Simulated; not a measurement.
According to PBEsol in a plane-wave PAW code, Ga2O3 in the monoclinic phase (C2/m; Pearson symbol mS20) relaxes to a = 12.276 Å, b = 3.047 Å, c = 5.810 Å, β = 103.7°. Ga on 4i has 4 nearest neighbours from 1.84 Å (tetrahedral); Ga on 4i has 6 nearest neighbours from 1.94 Å (octahedral). Its formation energy from the elements is -1.89 eV/atom, with no fitted shifts.

It is gapped at this level: 2.22 eV (smallest direct gap 2.24 eV). HSE06 on the same cell gives 4.12 eV. Gap from PBEsol with spin–orbit coupling: 2.22 eV. Electrons at the band edge weigh 0.22, 0.23, 0.24 mₑ (principal values). The hole mass is 3.1, 3.4, 4.4 mₑ (principal values).

The bulk modulus is 1620 kbar. The elastic constants imply a Debye temperature near 534 K. Born charges are Ga +2.90 to +3.27, O -2.17 to -1.98 e.

Measured, for comparison: gap (eV) 4.85 [ARPES, indirect, as cited; room temperature; as given in Kelsey A. Mengle, Guangsha Shi, Dylan Bayerl et al., Applied Physics Letters (2016), arXiv:1902.02681] against 2.22 (2.22 with spin–orbit coupling); HSE06 4.12. The calculation is for a static lattice.

The PBEsol relaxation kept the symmetry of its start. The references are the lowest solids computed at this level, not always the standard phases (solids in place of the gases). Spin–orbit coupling is left out wherever it is not named.

Potentials: the later of the program's two PAW sets.
